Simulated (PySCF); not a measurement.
# Sulfuryl chloride (SCl₂O₂): spin-spin couplings and electronic excitations at several levels of theory, part 1 of 2

How much do the spin-spin couplings and electronic excitations of Sulfuryl chloride (SCl₂O₂) (`O=S(=O)(Cl)Cl`) depend on the level of theory, and what does each level cost?

Computed with PySCF 2.14.0, with density-fitted response routines of our own, on a single molecule in the gas phase. Atoms are numbered from 0 throughout.

**The experiment to reproduce.**

NIST CCCBDB Release 22 (SRD 101), experimental dipoles reports, for the gas: dipole moment 1.81 D.

The results are compared with them further down.

### 1 The starting structure

5 atoms, charge 0, multiplicity 1; geometry from: GFN2-xTB. The atoms were then displaced at random by about 0.01 Å, so the start is not that level's minimum.

Bonds of the start (Å): O0–S1 1.42, S1–O2 1.41, S1–Cl3 2.07, S1–Cl4 2.04.

### 2 Relaxing the molecule at PBE0-D3(BJ)/def2-SVP

The job: settings as JSON, then the geometry in Å.

```
{"job": {"xc": "PBE0", "basis": "def2-SVP", "d3": "d3bj", "grid": 1, "shake": 0.01, "kind": "geom"}, "charge": 0, "multiplicity": 1}
O      0.023300    -0.996750    -1.205540
S     -0.009280    -0.241330     0.000970
O     -0.060050    -0.905960     1.245280
Cl     1.632120     1.026730    -0.006620
Cl    -1.552510     1.083340    -0.071990
```

Started as:

```console
OMP_NUM_THREADS=1 python probes_run.py task.json out
```

The driver reads the jobs from task.json and runs them one after another.

Log:

```text
step   0  E = -1467.83240180  max force = 0.038923
step   1  E = -1467.83028678  max force = 0.022319
step   2  E = -1467.83429612  max force = 0.009437
step   3  E = -1467.83490704  max force = 0.001688
step   4  E = -1467.83492076  max force = 0.000428
step   5  E = -1467.83492130  max force = 0.000357
optimisation converged
```

It took 14 s on 1 thread of Arm Neoverse V1, shared host; peak memory 0.35 GiB.

The steps of the relaxation: (the energy doesn't fall at every step)

```csv
step,energy from step 0 (eV),largest force component (eV/Å)
0,0.0000,2.0015
1,0.0576,1.1477
2,-0.0515,0.4853
3,-0.0682,0.0868
4,-0.0685,0.0220
5,-0.0686,0.0184
```

Distances of close pairs at the start and the end, largest changes first:

```csv
bond,before (Å),after (Å),change (Å)
S1–O2,1.412,1.436,+0.024
S1–Cl3,2.074,2.053,-0.022
S1–Cl4,2.035,2.054,+0.019
O0–S1,1.424,1.436,+0.012
```

The end geometry stands in the next job.

```csv
at the end point,value
point group (found at 0.08 Å tolerance),C2v
"rotational constants (GHz, main isotopes)","3.334, 2.270, 1.859"
dipole moment (D),1.49
```

### 3 J couplings: B3LYP/cc-pVTZ

The job: settings as JSON, then the geometry in Å.

```
{"job": {"kind": "j", "xc": "B3LYP", "basis": "cc-pVTZ"}, "charge": 0, "multiplicity": 1}
O      1.161947    -0.114750    -1.121139
S      0.284830    -0.081201     0.015454
O      0.671032    -0.520137     1.326749
Cl    -0.455058     1.825854     0.186159
Cl    -1.444592    -1.066933    -0.491661
```

Level: B3LYP/cc-pVTZ indirect spin-spin coupling, non-relativistic, gas phase.

Log:

```text
coarse grid: 7048 points
cycle   1  E = -1468.8694147303  dE =  1.409e+00  |g| = 1.236e+00  |ddm| = 4.089e+00
cycle   2  E = -1467.5172543564  dE =  1.352e+00  |g| = 2.957e+00  |ddm| = 3.792e+00
cycle   3  E = -1469.1298967550  dE = -1.613e+00  |g| = 2.351e-01  |ddm| = 2.823e+00
cycle   4  E = -1469.1373307260  dE = -7.434e-03  |g| = 1.823e-01  |ddm| = 5.713e-01
cycle   5  E = -1469.1452211345  dE = -7.890e-03  |g| = 3.127e-02  |ddm| = 2.366e-01
cycle   6  E = -1469.1454457027  dE = -2.246e-04  |g| = 7.095e-03  |ddm| = 4.327e-02
cycle   7  E = -1469.1454590899  dE = -1.339e-05  |g| = 1.097e-03  |ddm| = 9.292e-03
cycle   8  E = -1469.1454592159  dE = -1.260e-07  |g| = 8.936e-04  |ddm| = 1.823e-03
final grid: 57656 points
cycle   9  E = -1469.1520139016  dE = -6.453e-06  |g| = 3.796e-03  |ddm| = 1.779e-02
cycle  10  E = -1469.1520082295  dE =  5.672e-06  |g| = 6.417e-03  |ddm| = 1.082e-02
cycle  11  E = -1469.1520159962  dE = -7.767e-06  |g| = 1.597e-03  |ddm| = 7.907e-03
cycle  12  E = -1469.1520164192  dE = -4.229e-07  |g| = 3.618e-04  |ddm| = 1.816e-03
cycle  13  E = -1469.1520164495  dE = -3.039e-08  |g| = 7.728e-05  |ddm| = 4.861e-04
cycle  14  E = -1469.1520164506  dE = -1.076e-09  |g| = 2.902e-05  |ddm| = 1.066e-04
cycle  15  E = -1469.1520164507  dE = -1.203e-10  |g| = 1.348e-05  |ddm| = 4.100e-05
converged SCF energy = -1469.1520164507

Indirect spin-spin couplings (Hz)
  i      j    bonds     total        FC       PSO       DSO        SD
  0 O    1 S    1     65.475    55.901     9.874    -0.034    -0.266
  0 O    2 O    2     -7.207    -0.951    -6.890    -0.066     0.699
  1 S    2 O    1     65.412    55.838     9.872    -0.034    -0.265
```

It took 14 s on 1 thread of Arm Neoverse V1, shared host; peak memory 0.74 GiB.

The basis is not made for couplings: without tight functions at the nuclei these values are rough.

Couplings of 1 Hz or more, nine at most for each number of bonds, with means over like pairs (isotopes 17O, 33S):

```csv
pair,bonds,J (Hz),Fermi contact (Hz)
O0–S1,1,65.4,55.9
O0–O2,2,-7.2,-1.0
```

The response was solved for the nuclei of O, S alone, so couplings that need other nuclei can be missing.

Quadrupole couplings from the field gradients of the same density:

```csv
atom,isotope,eQq/h (MHz),η
Cl4,35Cl,-75.5,0.06
Cl3,35Cl,-75.5,0.06
S1,33S,14.5,0.40
O0,17O,-7.942,0.19
O2,17O,-7.933,0.19
```

### 4 Indirect couplings: B3LYP/6-31G*

The job: settings as JSON, then the geometry in Å.

```
{"job": {"kind": "j", "xc": "B3LYP", "basis": "6-31G*"}, "charge": 0, "multiplicity": 1}
O      1.161947    -0.114750    -1.121139
S      0.284830    -0.081201     0.015454
O      0.671032    -0.520137     1.326749
Cl    -0.455058     1.825854     0.186159
Cl    -1.444592    -1.066933    -0.491661
```

Method: B3LYP/6-31G* indirect spin-spin coupling, non-relativistic, gas phase.

Log:

```text
coarse grid: 7048 points
cycle   1  E = -1468.7057220881  dE =  1.473e+00  |g| = 1.208e+00  |ddm| = 2.978e+00
cycle   2  E = -1467.4619112086  dE =  1.244e+00  |g| = 2.769e+00  |ddm| = 3.265e+00
cycle   3  E = -1468.9780978647  dE = -1.516e+00  |g| = 2.689e-01  |ddm| = 2.496e+00
cycle   4  E = -1468.9943740838  dE = -1.628e-02  |g| = 1.561e-01  |ddm| = 5.754e-01
cycle   5  E = -1469.0010381518  dE = -6.664e-03  |g| = 2.046e-02  |ddm| = 1.897e-01
cycle   6  E = -1469.0011492081  dE = -1.111e-04  |g| = 3.421e-03  |ddm| = 2.884e-02
cycle   7  E = -1469.0011524351  dE = -3.227e-06  |g| = 4.822e-04  |ddm| = 5.401e-03
final grid: 57656 points
cycle   8  E = -1468.9284462802  dE = -2.044e-06  |g| = 2.472e-03  |ddm| = 8.997e-03
cycle   9  E = -1468.9284437176  dE =  2.563e-06  |g| = 3.895e-03  |ddm| = 8.484e-03
cycle  10  E = -1468.9284480358  dE = -4.318e-06  |g| = 7.849e-04  |ddm| = 5.330e-03
cycle  11  E = -1468.9284481443  dE = -1.085e-07  |g| = 2.096e-04  |ddm| = 7.433e-04
cycle  12  E = -1468.9284481537  dE = -9.389e-09  |g| = 3.671e-05  |ddm| = 2.108e-04
cycle  13  E = -1468.9284481537  dE = -2.706e-11  |g| = 3.484e-05  |ddm| = 5.570e-05
cycle  14  E = -1468.9284481540  dE = -2.431e-10  |g| = 4.348e-06  |ddm| = 3.180e-05
converged SCF energy = -1468.9284481540

Indirect spin-spin couplings (Hz)
  i      j    bonds     total        FC       PSO       DSO        SD
  0 O    1 S    1     44.926    35.808     9.335    -0.038    -0.179
  0 O    2 O    2     -5.160     0.878    -6.617    -0.062     0.642
  1 S    2 O    1     44.854    35.736     9.334    -0.038    -0.178
```

It took 5.4 s on 1 thread of Arm Neoverse V1, shared host; peak memory 0.47 GiB.

The basis is not made for couplings: without tight functions at the nuclei these values are rough.

Key values: J(O0,S1) 44.9 Hz, J(O0,O2) -5.2 Hz (means over like pairs).

### 5 Ultraviolet spectrum: HF/def2-SVPD

The job: settings as JSON, then the geometry in Å.

```
{"job": {"kind": "uv", "xc": "HF", "basis": "def2-SVPD", "ip": true}, "charge": 0, "multiplicity": 1}
O      1.161947    -0.114750    -1.121139
S      0.284830    -0.081201     0.015454
O      0.671032    -0.520137     1.326749
Cl    -0.455058     1.825854     0.186159
Cl    -1.444592    -1.066933    -0.491661
```

Method: TDDFT HF/def2-SVPD, vertical, gas phase, core orbitals frozen in the response.

Log:

```text
final grid: 57656 points
cycle   1  E = -1465.3897216492  dE =  1.544e+00  |g| = 1.015e+00  |ddm| = 2.995e+00
cycle   2  E = -1465.4757700599  dE = -8.605e-02  |g| = 8.473e-01  |ddm| = 1.790e+00
cycle   3  E = -1465.6192342079  dE = -1.435e-01  |g| = 6.528e-02  |ddm| = 8.471e-01
cycle   4  E = -1465.6205450438  dE = -1.311e-03  |g| = 2.488e-02  |ddm| = 9.703e-02
cycle   5  E = -1465.6208277816  dE = -2.827e-04  |g| = 7.467e-03  |ddm| = 4.654e-02
cycle   6  E = -1465.6208592661  dE = -3.148e-05  |g| = 1.884e-03  |ddm| = 1.633e-02
cycle   7  E = -1465.6208629852  dE = -3.719e-06  |g| = 5.417e-04  |ddm| = 6.953e-03
cycle   8  E = -1465.6208631876  dE = -2.024e-07  |g| = 1.278e-04  |ddm| = 1.617e-03
cycle   9  E = -1465.6208632005  dE = -1.293e-08  |g| = 5.650e-05  |ddm| = 3.924e-04
cycle  10  E = -1465.6208632020  dE = -1.419e-09  |g| = 2.556e-05  |ddm| = 1.035e-04
cycle  11  E = -1465.6208632023  dE = -3.658e-10  |g| = 6.103e-06  |ddm| = 6.266e-05
converged SCF energy = -1465.6208632023

Static polarisability (au): isotropic 54.407, principal 45.394 53.535 64.291

Singlet excitations
state   eV       nm        f      main configurations
  1   5.9133    209.7   0.00221   H->L 0.84
  2   6.0442    205.1   0.00000   H-1->L 0.80
  3   6.2988    196.8   0.00210   H-2->L 0.75
  4   6.9262    179.0   0.00592   H-4->L 0.55, H-6->L 0.16, H->L+2 0.11
  5   7.6704    161.6   0.39953   H-3->L 0.88
  6   8.3256    148.9   0.00012   H-5->L 0.68, H-2->L 0.10
  7   8.5212    145.5   0.00000   H-7->L 0.47, H-2->L+2 0.16, H-2->L+4 0.09
  8   8.8206    140.6   0.07405   H-6->L 0.47, H-4->L 0.28
  9   8.9396    138.7   0.00000   H-7->L 0.30, H-2->L+2 0.17, H-5->L+2 0.12
 10   9.5395    130.0   0.01149   H-1->L+2 0.27, H-1->L+4 0.13, H-2->L+12 0.09

Triplet excitations (Tamm-Dancoff, eV): 5.0341 5.2050 5.3712 5.6215
Vertical ionisation energy (delta-SCF) = 12.5177 eV
```

Run time: 16 s. Hardware: 1 thread of Arm Neoverse V1, shared host; peak memory 0.47 GiB.

The orbitals next to the gap, with their largest atomic shares:

```csv
orbital,eV,atoms
HOMO−3,-14.27,"Cl4 25 %, Cl3 25 %, O0 20 %"
HOMO−2,-13.96,"Cl3 29 %, Cl4 28 %, O2 21 %"
HOMO−1,-13.84,"Cl4 38 %, Cl3 36 %, O2 12 %"
HOMO,-13.77,"Cl4 47 %, Cl3 47 %"
LUMO,0.00,"Cl4 32 %, Cl3 32 %, S1 24 %"
LUMO+1,1.80,"S1 45 %, Cl3 22 %, Cl4 22 %"
LUMO+2,1.98,"Cl4 33 %, Cl3 33 %, S1 22 %"
```

With each of the 10 states as a Gaussian band of 0.4 eV half-width at 1/e, the curve within the window shown has maxima at 162 nm (ε 16,000), 141 nm (ε 3,000) L/(mol cm). Beyond the last state computed it falls off for lack of states. The curve at chosen wavelengths:

nm, ε (L/mol/cm) and a bar:
```
      126        270 #
      130        587 #
      135       1527 ###
      139       2865 ######
      143       2639 #####
      147       1606 ###
      152       3889 #######
      156      10043 ###################
      160      15575 ##############################
      165      13909 ###########################
      169       8128 ################
      173       3476 #######
      177       1247 ##
      182        400 #
      186        225 
      190        163 
      194        143 
      199        142 
      203        142 
      207        134 
      212        111 
      216         86 
      220         61 
      224         39 
      229         19 
      233         10
```

Further results of this job:

```csv
property,computed,measured
dipole moment (D),2.26,1.81
polarisability (Å³),8.06,–
HOMO–LUMO gap (eV),13.76,–
−ε(HOMO) (eV),13.77,–
```

Measured: gas; NIST CCCBDB Release 22 (SRD 101), experimental dipoles.

### 6 Excited states and response: LDA/def2-SVPD

The job: settings as JSON, then the geometry in Å.

```
{"job": {"kind": "uv", "xc": "LDA", "basis": "def2-SVPD", "ip": true}, "charge": 0, "multiplicity": 1}
O      1.161947    -0.114750    -1.121139
S      0.284830    -0.081201     0.015454
O      0.671032    -0.520137     1.326749
Cl    -0.455058     1.825854     0.186159
Cl    -1.444592    -1.066933    -0.491661
```

Level: TDDFT LDA/def2-SVPD, vertical, gas phase, core orbitals frozen in the response.

Log:

```text
coarse grid: 7048 points
cycle   1  E = -1462.7054899357  dE =  1.349e+00  |g| = 1.156e+00  |ddm| = 3.155e+00
cycle   2  E = -1460.0431979000  dE =  2.662e+00  |g| = 3.651e+00  |ddm| = 4.395e+00
cycle   3  E = -1462.9130548816  dE = -2.870e+00  |g| = 4.401e-01  |ddm| = 3.681e+00
cycle   4  E = -1462.9454835016  dE = -3.243e-02  |g| = 3.098e-01  |ddm| = 9.346e-01
cycle   5  E = -1462.9710812277  dE = -2.560e-02  |g| = 5.967e-02  |ddm| = 3.721e-01
cycle   6  E = -1462.9719798325  dE = -8.986e-04  |g| = 1.390e-02  |ddm| = 7.807e-02
cycle   7  E = -1462.9720315966  dE = -5.176e-05  |g| = 3.514e-03  |ddm| = 1.825e-02
cycle   8  E = -1462.9720317633  dE = -1.667e-07  |g| = 3.596e-03  |ddm| = 5.216e-03
cycle   9  E = -1462.9720343068  dE = -2.543e-06  |g| = 4.499e-04  |ddm| = 3.035e-03
final grid: 57656 points
cycle  10  E = -1463.1219623529  dE = -3.669e-06  |g| = 2.012e-03  |ddm| = 1.260e-02
cycle  11  E = -1463.1219564837  dE =  5.869e-06  |g| = 5.518e-03  |ddm| = 7.529e-03
cycle  12  E = -1463.1219631322  dE = -6.649e-06  |g| = 8.592e-04  |ddm| = 5.463e-03
cycle  13  E = -1463.1219632460  dE = -1.138e-07  |g| = 4.049e-04  |ddm| = 1.097e-03
cycle  14  E = -1463.1219632826  dE = -3.655e-08  |g| = 1.280e-04  |ddm| = 4.740e-04
cycle  15  E = -1463.1219632854  dE = -2.768e-09  |g| = 4.109e-05  |ddm| = 1.270e-04
cycle  16  E = -1463.1219632858  dE = -4.100e-10  |g| = 6.349e-06  |ddm| = 5.047e-05
converged SCF energy = -1463.1219632858

Static polarisability (au): isotropic 60.604, principal 51.448 60.026 70.337

Singlet excitations
state   eV       nm        f      main configurations
  1   4.0864    303.4   0.00142   H->L 0.99
  2   4.1170    301.2   0.00000   H-1->L 0.99
  3   4.1936    295.7   0.00053   H-2->L 0.99
  4   5.4161    228.9   0.00110   H-4->L 0.92
  5   5.5976    221.5   0.00001   H-5->L 0.96
  6   5.7179    216.8   0.00000   H-7->L 0.98
  7   5.8348    212.5   0.12563   H-3->L 0.90
  8   5.9847    207.2   0.01665   H-6->L 0.81, H-2->L+1 0.14
  9   6.0727    204.2   0.00000   H->L+1 0.98
 10   6.2667    197.8   0.01972   H-2->L+1 0.77

Triplet excitations (Tamm-Dancoff, eV): 3.7475 3.7757 3.7793 4.7839
Vertical ionisation energy (delta-SCF) = 11.9002 eV
Vertical electron affinity (delta-SCF) = 1.7036 eV
```

Run time: 44 s. Hardware: 1 thread of Arm Neoverse V1, shared host; peak memory 0.47 GiB.

In short: HOMO -8.66 eV, LUMO -4.77 eV; lowest singlet 4.09 eV.

### 7 Excited states and response: PBE/def2-SVPD

The job: settings as JSON, then the geometry in Å.

```
{"job": {"kind": "uv", "xc": "PBE", "basis": "def2-SVPD", "ip": true}, "charge": 0, "multiplicity": 1}
O      1.161947    -0.114750    -1.121139
S      0.284830    -0.081201     0.015454
O      0.671032    -0.520137     1.326749
Cl    -0.455058     1.825854     0.186159
Cl    -1.444592    -1.066933    -0.491661
```

Method: TDDFT PBE/def2-SVPD, vertical, gas phase, core orbitals frozen in the response.

Log:

```text
coarse grid: 7048 points
cycle   1  E = -1467.3093787224  dE =  1.358e+00  |g| = 1.175e+00  |ddm| = 3.143e+00
cycle   2  E = -1464.6805247846  dE =  2.629e+00  |g| = 3.635e+00  |ddm| = 4.437e+00
cycle   3  E = -1467.5247540323  dE = -2.844e+00  |g| = 4.408e-01  |ddm| = 3.732e+00
cycle   4  E = -1467.5588518546  dE = -3.410e-02  |g| = 3.047e-01  |ddm| = 9.512e-01
cycle   5  E = -1467.5839864132  dE = -2.513e-02  |g| = 5.908e-02  |ddm| = 3.752e-01
cycle   6  E = -1467.5848843239  dE = -8.979e-04  |g| = 1.294e-02  |ddm| = 7.786e-02
cycle   7  E = -1467.5849289244  dE = -4.460e-05  |g| = 3.735e-03  |ddm| = 1.723e-02
cycle   8  E = -1467.5849294072  dE = -4.828e-07  |g| = 3.629e-03  |ddm| = 5.569e-03
cycle   9  E = -1467.5849320358  dE = -2.629e-06  |g| = 4.156e-04  |ddm| = 3.111e-03
final grid: 57656 points
cycle  10  E = -1467.7915521348  dE = -2.812e-06  |g| = 1.058e-02  |ddm| = 3.495e-02
cycle  11  E = -1467.7913899525  dE =  1.622e-04  |g| = 2.851e-02  |ddm| = 3.676e-02
cycle  12  E = -1467.7915740725  dE = -1.841e-04  |g| = 2.708e-03  |ddm| = 2.970e-02
cycle  13  E = -1467.7915754502  dE = -1.378e-06  |g| = 9.763e-04  |ddm| = 3.133e-03
cycle  14  E = -1467.7915757090  dE = -2.588e-07  |g| = 3.080e-04  |ddm| = 1.275e-03
cycle  15  E = -1467.7915757247  dE = -1.571e-08  |g| = 1.377e-04  |ddm| = 3.482e-04
cycle  16  E = -1467.7915757286  dE = -3.888e-09  |g| = 1.090e-05  |ddm| = 1.242e-04
cycle  17  E = -1467.7915757287  dE = -3.547e-11  |g| = 3.323e-06  |ddm| = 1.602e-05
converged SCF energy = -1467.7915757287

Static polarisability (au): isotropic 60.563, principal 51.395 59.984 70.310

Singlet excitations
state   eV       nm        f      main configurations
  1   4.1295    300.2   0.00147   H->L 0.99
  2   4.1753    296.9   0.00000   H-1->L 0.99
  3   4.2659    290.6   0.00043   H-2->L 0.99
  4   5.4634    226.9   0.00154   H-4->L 0.93
  5   5.6141    220.8   0.00000   H-5->L 0.97
  6   5.7281    216.4   0.00000   H-7->L 0.98
  7   5.8519    211.9   0.13133   H-3->L 0.91
  8   5.9925    206.9   0.01913   H-6->L 0.83, H-2->L+1 0.10
  9   6.1171    202.7   0.00000   H->L+1 0.98
 10   6.3430    195.5   0.01853   H-2->L+1 0.81

Triplet excitations (Tamm-Dancoff, eV): 3.7501 3.7879 3.7982 4.7154
Vertical ionisation energy (delta-SCF) = 11.7866 eV
Vertical electron affinity (delta-SCF) = 1.5453 eV
```

Run time: 63 s. Hardware: 1 thread of Arm Neoverse V1, shared host; peak memory 0.47 GiB.

Key values: HOMO -8.49 eV, LUMO -4.54 eV; lowest singlet 4.13 eV.

### 8 Excited states and response: B3LYP/def2-SVPD

The job: settings as JSON, then the geometry in Å.

```
{"job": {"kind": "uv", "xc": "B3LYP", "basis": "def2-SVPD", "ip": true}, "charge": 0, "multiplicity": 1}
O      1.161947    -0.114750    -1.121139
S      0.284830    -0.081201     0.015454
O      0.671032    -0.520137     1.326749
Cl    -0.455058     1.825854     0.186159
Cl    -1.444592    -1.066933    -0.491661
```

With the program's defaults for keys left out, this is: TDDFT B3LYP/def2-SVPD, vertical, gas phase, core orbitals frozen in the response.

Log:

```text
coarse grid: 7048 points
cycle   1  E = -1468.0666716346  dE =  1.409e+00  |g| = 1.163e+00  |ddm| = 3.055e+00
cycle   2  E = -1466.7948262327  dE =  1.272e+00  |g| = 2.791e+00  |ddm| = 3.445e+00
cycle   3  E = -1468.3180165631  dE = -1.523e+00  |g| = 2.590e-01  |ddm| = 2.596e+00
cycle   4  E = -1468.3309640826  dE = -1.295e-02  |g| = 1.614e-01  |ddm| = 5.184e-01
cycle   5  E = -1468.3377551921  dE = -6.791e-03  |g| = 2.331e-02  |ddm| = 1.844e-01
cycle   6  E = -1468.3378953920  dE = -1.402e-04  |g| = 4.461e-03  |ddm| = 3.143e-02
cycle   7  E = -1468.3379011102  dE = -5.718e-06  |g| = 6.301e-04  |ddm| = 6.098e-03
final grid: 57656 points
cycle   8  E = -1468.4976255631  dE = -6.312e-06  |g| = 2.771e-03  |ddm| = 2.350e-02
cycle   9  E = -1468.4976249044  dE =  6.588e-07  |g| = 3.142e-03  |ddm| = 7.434e-03
cycle  10  E = -1468.4976272333  dE = -2.329e-06  |g| = 6.984e-04  |ddm| = 4.331e-03
cycle  11  E = -1468.4976273607  dE = -1.274e-07  |g| = 7.244e-05  |ddm| = 8.506e-04
cycle  12  E = -1468.4976273608  dE = -1.212e-10  |g| = 7.243e-05  |ddm| = 1.147e-04
cycle  13  E = -1468.4976273619  dE = -1.038e-09  |g| = 1.127e-05  |ddm| = 6.316e-05
cycle  14  E = -1468.4976273619  dE = -2.024e-11  |g| = 3.339e-06  |ddm| = 1.530e-05
converged SCF energy = -1468.4976273619

Static polarisability (au): isotropic 59.067, principal 49.912 58.458 68.833

Singlet excitations
state   eV       nm        f      main configurations
  1   4.5544    272.2   0.00000   H-1->L 0.99
  2   4.5822    270.6   0.00173   H->L 0.98
  3   4.5838    270.5   0.00032   H-2->L 0.99
  4   5.8209    213.0   0.00332   H-4->L 0.90, H-6->L 0.08
  5   6.0725    204.2   0.00016   H-5->L 0.99
  6   6.1729    200.9   0.16947   H-3->L 0.92
  7   6.2007    200.0   0.00000   H-7->L 0.96
  8   6.4509    192.2   0.02284   H-6->L 0.69, H-2->L+1 0.17, H-4->L 0.08
  9   6.5819    188.4   0.00000   H->L+1 0.93
 10   6.9359    178.8   0.00775   H-1->L+1 0.94

Triplet excitations (Tamm-Dancoff, eV): 4.0533 4.0864 4.1206 4.8764
Vertical ionisation energy (delta-SCF) = 12.1345 eV
Vertical electron affinity (delta-SCF) = 1.7130 eV
```

Run time: 54 s. Hardware: 1 thread of Arm Neoverse V1, shared host; peak memory 0.56 GiB.

In short: HOMO -9.78 eV, LUMO -3.96 eV; lowest singlet 4.55 eV.

(Continued in part 2 of 2.)
